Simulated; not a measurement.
# AlPNH+ (doublet): correlated methods under varied settings

Aim: run AlPNH+ (doublet) at one geometry under a spread of methods and options, and see what each costs and gives.

The runs use an electronic-structure code, Gaussian basis; the settings change from run to run.

25 further runs of the same task are left out: 5 for a known fault of the program, 7 that didn't finish, 13 set aside as unsound or not needed.

## Step 1: The system

The geometry is a PBE0/def2-TZVP stationary point (not a proven minimum) of the parent state, kept for this charge and spin.

4 atoms, charge 1, spin multiplicity 2.

Atoms are counted from 1 here; the program's logs count them from 0.

Bond lengths: Al1–N3 1.841 Å, P2–N3 1.689 Å, N3–H4 1.016 Å. Angles: Al1–N3–P2 119.9°, Al1–N3–H4 124.3°, P2–N3–H4 115.8°.

## Step 2: CASCI(1,4)/6-31G

File in.yaml:

```yaml
crystal:
  periodic: [false, false, false]
  atoms:
    - {symbol: Al, position_ang: [0.000000, 0.194411, 1.631818]}
    - {symbol: P, position_ang: [0.000000, 0.196128, -1.425444]}
    - {symbol: N, position_ang: [0.000000, -0.686115, 0.014898]}
    - {symbol: H, position_ang: [0.000000, -1.696652, -0.085591]}
basis:
  gaussian: {orbitals: 6-31G}
total_charge: 1
magnetization: {spin_polarized: false, initial_magnetization: 1}
correlation: {active_space: {window: {electrons: 1, orbitals: 4}, fixed_orbitals: true, states: [{multiplicity: 2, weights: [1, 0.5]}], root: 0}}
scf: {lower_state_search: full}
```

On the command line:

```sh
> dft run in.yaml --threads 1 --pin off --events-out ev --progress --plain --max-ram 2393MiB
```

The program printed:

```text
Functional definition: HF
  name "HF"
  cite "Fock, Z. Phys. 61, 126 (1930) doi:10.1007/BF01340294"
  parent pbe
  exchange = exact_x
  correlation = 0
801 factors; integrals over basis functions are off by at most 1.5e-7 eV
mean field evaluation 1: about -17335.4691 eV, gradient 5.5e1 eV
mean field evaluation 2: about -17335.4758 eV, gradient 5.5e1 eV
mean field evaluation 4: about -17342.2936 eV, gradient 7.5e0 eV
mean field evaluation 8: about -17342.5879 eV, gradient 1.6e-1 eV
mean field evaluation 16: about -17341.3255 eV, gradient 1.4e-1 eV
mean field evaluation 32: about -17341.4617 eV, gradient 3.1e-2 eV
mean field evaluation 64: about -17339.3463 eV, gradient 9.2e0 eV
mean field evaluation 96: about -17260.7873 eV, gradient 8.2e1 eV
mean field evaluation 128: about -17342.0472 eV, gradient 7.8e0 eV
mean field evaluation 160: about -17342.5881 eV, gradient 2.1e-1 eV
mean field evaluation 192: about -17342.5885 eV, gradient 1.2e-6 eV
mean field -17342.58853268 eV, -637.3283733471 hartree, gradient 7.1e-6 eV, S^2 0.750000; 15 other end points of the search recorded, 0 dependent functions left out
reference -17342.58853268 eV, -637.3283733471 hartree; 18, 17 occupied and 19, 20 virtual orbitals, 801 factors
state -17342.58853268 eV, -637.3283733471 hartree
state -17341.01228946 eV, -637.2704474774 hartree
Total energy: -17342.58853268 eV, -637.3283733471 hartree
```

Wall time 1.8 s (1 thread of Arm Neoverse V1, shared host).

From the report: 2 determinants; active occupations (of the averaged states) 0.67, 0.33, 0.00, 0.00. With so small a space the active step adds no correlation: the energy is the mean field's.

## Step 3: CCSD on ROHF/cc-pVDZ

File in.yaml:

```yaml
crystal:
  periodic: [false, false, false]
  atoms:
    - {symbol: Al, position_ang: [0.000000, 0.194411, 1.631818]}
    - {symbol: P, position_ang: [0.000000, 0.196128, -1.425444]}
    - {symbol: N, position_ang: [0.000000, -0.686115, 0.014898]}
    - {symbol: H, position_ang: [0.000000, -1.696652, -0.085591]}
basis:
  gaussian: {orbitals: cc-pVDZ}
total_charge: 1
magnetization: {spin_polarized: false, initial_magnetization: 1}
correlation: {method: ccsd, electrons: outside_noble_gas}
```

The command is unchanged.

The program printed (excerpt; [...] marks lines left out):

```text
Functional definition: HF
  name "HF"
  cite "Fock, Z. Phys. 61, 126 (1930) doi:10.1007/BF01340294"
  parent pbe
[...]
554 factors; integrals over basis functions are off by at most 1.4e-3 eV
[...]
mean field -17344.98685650 eV, -637.4165101221 hartree, gradient 3.1e-6 eV, S^2 0.750000; 8 other end points of the search recorded, 0 dependent functions left out
[...]
determinant -17344.98685650 eV, -637.4165101221 hartree, with singles and doubles -17354.04402852 eV, -637.7493550547 hartree
determinant -17343.83772598 eV, -637.3742803545 hartree, with singles and doubles -17352.80017384 eV, -637.7036442382 hartree
determinant -17341.72286544 eV, -637.2965606630 hartree, with singles and doubles -17350.39311243 eV, -637.6151863628 hartree
11 core orbitals not correlated: weight in the atoms' cores, before any rotation towards them, 1.000 or more for the frozen orbitals, at most 0.000 for the correlated occupied ones
reference -17344.98685650 eV, -637.4165101221 hartree; 7, 6 occupied and 37, 38 virtual orbitals, 554 factors
second order -8.11574228 eV of doubles, -0.07788312 eV of singles
cycle   1  -9.05680310 eV  change    3.7e-4 eV  update   2.9e-3
[...]
cycle  10  -9.05816758 eV  change   -1.3e-5 eV  update   5.9e-6
Total energy: -17354.04502408 eV, -637.7493916407 hartree
```

It took 10 s on 1 thread of Arm Neoverse V1, shared host.

From the report: correlation -9.0582 eV; T1 0.030; largest double amplitude 0.12.

## Step 4: HF/6-31G

in.yaml, as its differences from that of step 3:

```diff
@@ -8,5 +8,7 @@
 basis:
-  gaussian: {orbitals: cc-pVDZ}
+  gaussian: {orbitals: 6-31G}
 total_charge: 1
-magnetization: {spin_polarized: false, initial_magnetization: 1}
-correlation: {method: ccsd, electrons: outside_noble_gas}
+magnetization: {spin_polarized: true, initial_magnetization: 1}
+hamiltonian: {xc: hf}
+scf: {lower_state_search: full}
+output: {orbitals: {seedname: orbitals}}
```

The command is unchanged.

The program printed (excerpt; [...] marks lines left out):

```text
Functional definition: HF
  name "HF"
  cite "Fock, Z. Phys. 61, 126 (1930) doi:10.1007/BF01340294"
  parent pbe
[...]
442 factors; integrals over basis functions are off by at most 2.8e-4 eV
[...]
mean field -17342.74141847 eV, -637.3339917966 hartree, gradient 8.6e-6 eV, S^2 1.119306; 10 other end points of the search recorded, 0 dependent functions left out
reference -17342.74141847 eV, -637.3339917966 hartree; 18, 17 occupied and 19, 20 virtual orbitals, 442 factors
Total energy: -17342.74141847 eV, -637.3339917966 hartree
```

Run time: 2.3 s. Hardware: 1 thread of Arm Neoverse V1, shared host.

From the report: ⟨S²⟩ of the determinant 1.119 (pure doublet: 0.75).

## Step 5: MP2 on ROHF/6-31G

in.yaml, as its differences from that of step 4:

```diff
@@ -10,5 +10,4 @@
 total_charge: 1
-magnetization: {spin_polarized: true, initial_magnetization: 1}
-hamiltonian: {xc: hf}
-scf: {lower_state_search: full}
-output: {orbitals: {seedname: orbitals}}
+magnetization: {spin_polarized: false, initial_magnetization: 1}
+correlation: {method: mp2, electrons: all}
+accuracy: high
```

Same command.

The program printed (excerpt; [...] marks lines left out):

```text
Functional definition: HF
  name "HF"
  cite "Fock, Z. Phys. 61, 126 (1930) doi:10.1007/BF01340294"
  parent pbe
[...]
859 factors; integrals over basis functions are off by at most 3.8e-9 eV
[...]
mean field -17342.58853274 eV, -637.3283733494 hartree, gradient 6.7e-8 eV, S^2 0.750000; 7 other end points of the search recorded, 0 dependent functions left out
[...]
reference -17342.58853274 eV, -637.3283733494 hartree; 18, 17 occupied and 19, 20 virtual orbitals, 859 factors
second order -5.36425538 eV of doubles, -0.01877290 eV of singles
Total energy: -17347.97156101 eV, -637.5261959898 hartree
```

Wall time 3 s (1 thread of Arm Neoverse V1, shared host).

## Step 6: HF/cc-pVDZ

in.yaml, as its differences from that of step 5:

```diff
@@ -8,6 +8,7 @@
 basis:
-  gaussian: {orbitals: 6-31G}
+  gaussian: {orbitals: cc-pVDZ}
 total_charge: 1
 magnetization: {spin_polarized: false, initial_magnetization: 1}
-correlation: {method: mp2, electrons: all}
+hamiltonian: {xc: hf, pseudopotentials: {relativity: none}}
 accuracy: high
+output: {forces: true, orbitals: {seedname: orbitals}}
```

Same command.

The program printed (excerpt; [...] marks lines left out):

```text
Functional definition: HF
  name "HF"
  cite "Fock, Z. Phys. 61, 126 (1930) doi:10.1007/BF01340294"
  parent pbe
[...]
1200 factors; integrals over basis functions are off by at most 3.9e-9 eV
[...]
mean field -17344.98694740 eV, -637.4165134626 hartree, gradient 1.8e-8 eV, S^2 0.750000; 3 other end points of the search recorded, 0 dependent functions left out
[...]
reference -17344.98694740 eV, -637.4165134626 hartree; 18, 17 occupied and 37, 38 virtual orbitals, 1200 factors
Total energy: -17344.98694740 eV, -637.4165134626 hartree
Atom 0 at     0.000000     0.194411     1.631818 Å, force     0.000000     1.230512     2.739355 eV/Å
Atom 1 at     0.000000     0.196128    -1.425444 Å, force    -0.000000    -2.074293     2.756001 eV/Å
Atom 2 at     0.000000    -0.686115     0.014898 Å, force     0.000000     1.007769    -5.346647 eV/Å
Atom 3 at     0.000000    -1.696652    -0.085591 Å, force     0.000000    -0.163987    -0.148708 eV/Å
Dipole moment:    -0.000000    -0.240730    -0.430927 e Å
```

Wall time 3.7 s (1 thread of Arm Neoverse V1, shared host).

## Step 7: BCCD(T) on UHF/STO-3G

File in.yaml:

```yaml
crystal:
  periodic: [false, false, false]
  atoms:
    - {symbol: Al, position_ang: [0.000000, 0.194411, 1.631818]}
    - {symbol: P, position_ang: [0.000000, 0.196128, -1.425444]}
    - {symbol: N, position_ang: [0.000000, -0.686115, 0.014898]}
    - {symbol: H, position_ang: [0.000000, -1.696652, -0.085591]}
basis:
  gaussian: {orbitals: STO-3G}
total_charge: 1
magnetization: {spin_polarized: true, initial_magnetization: 1}
correlation: {method: bccd_t, electrons: all}
output: {forces: true}
```

Same command.

The program printed (excerpt; [...] marks lines left out):

```text
Functional definition: HF
  name "HF"
  cite "Fock, Z. Phys. 61, 126 (1930) doi:10.1007/BF01340294"
  parent pbe
[...]
270 factors; integrals over basis functions are off by at most 8.2e-5 eV
[...]
mean field -17146.22616018 eV, -630.1121892571 hartree, gradient 1.3e-6 eV, S^2 1.406850; 22 other end points of the search recorded, 0 dependent functions left out
determinant -17146.22616018 eV, -630.1121892571 hartree, with singles and doubles -17150.19659764 eV, -630.2581001427 hartree
determinant -17145.59583313 eV, -630.0890251651 hartree, with singles and doubles -17150.18291605 eV, -630.2575973535 hartree
determinant -17145.07888071 eV, -630.0700275142 hartree, with singles and doubles -17148.29195704 eV, -630.1881058913 hartree
determinant -17144.39860588 eV, -630.0450278755 hartree, with singles and doubles -17148.23354056 eV, -630.1859591256 hartree
[...]
determinant -17145.59583313 eV, -630.0890251651 hartree, with singles and doubles -17150.21382260 eV, -630.2587331483 hartree
reference -17146.22616018 eV, -630.1121892571 hartree; 18, 17 occupied and 6, 7 virtual orbitals, 270 factors
second order -2.54508465 eV of doubles, -0.00000000 eV of singles
cycle   1  -4.01311713 eV  change    3.0e-2 eV  update   1.0e-1
[...]
cycle  21  -3.94037072 eV  change   -4.5e-7 eV  update   1.8e-7
perturbative correction -0.18722691 eV, -0.0068804619 hartree
[...]
Total energy: -17150.35375781 eV, -630.2638756722 hartree
Atom 0 at     0.000000     0.194411     1.631818 Å, force     0.000000     1.363141     3.058393 eV/Å
Atom 1 at     0.000000     0.196128    -1.425444 Å, force    -0.000000    -1.110346     1.167925 eV/Å
Atom 2 at     0.000000    -0.686115     0.014898 Å, force    -0.000000     2.446644    -3.878730 eV/Å
Atom 3 at     0.000000    -1.696652    -0.085591 Å, force     0.000000    -2.699439    -0.347588 eV/Å
Dipole moment:    -0.000000    -0.172593     0.114600 e Å
```

Wall time 8.5 s (1 thread of Arm Neoverse V1, shared host).

From the report: ⟨S²⟩ of the determinant 1.407 (pure doublet: 0.75); correlation -4.1276 eV; largest double amplitude 0.20. The determinant is far from a pure spin state, so its energy mixes those of several spin states (harmless only where they are near-degenerate, as at dissociation).

## Step 8: The runs in one table

Where basis and cores are those of an earlier UCCSDT(Q)/cc-pVDZ run (-17354.4828 eV), and the state is the same kind, the miss against it is given.

| level | correlated | functions | energy (eV) | from UCCSDT(Q) (meV) | time |
| --- | --- | --- | --- | --- | --- |
| CASCI(1,4)/6-31G (lowest root of an average) |  | 37 | -17342.5885 |  | 1.8 s |
| CCSD on ROHF/cc-pVDZ | outside noble gas | 55 | -17354.0450 | 437.8 | 10 s |
| HF/6-31G |  | 37 | -17342.7414 |  | 2.3 s |
| MP2 on ROHF/6-31G | all | 37 | -17347.9716 |  | 3 s |
| HF/cc-pVDZ |  | 55 | -17344.9869 |  | 3.7 s |
| BCCD(T) on UHF/STO-3G | all | 24 | -17150.3538 |  | 8.5 s |

## Step 9: Results

```
quantity                                                value
    runs                                                    6
quickest  CASCI(1,4)/6-31G (lowest root of an average), 1.8 s
 slowest                           CCSD on ROHF/cc-pVDZ, 10 s
```

**Reading.** Total energies in different bases, with other cores or another treatment of relativity can't be set against each other. CCSD on ROHF/cc-pVDZ took 6 times as long as CASCI(1,4)/6-31G (lowest root of an average); the jobs differ in more than the method.
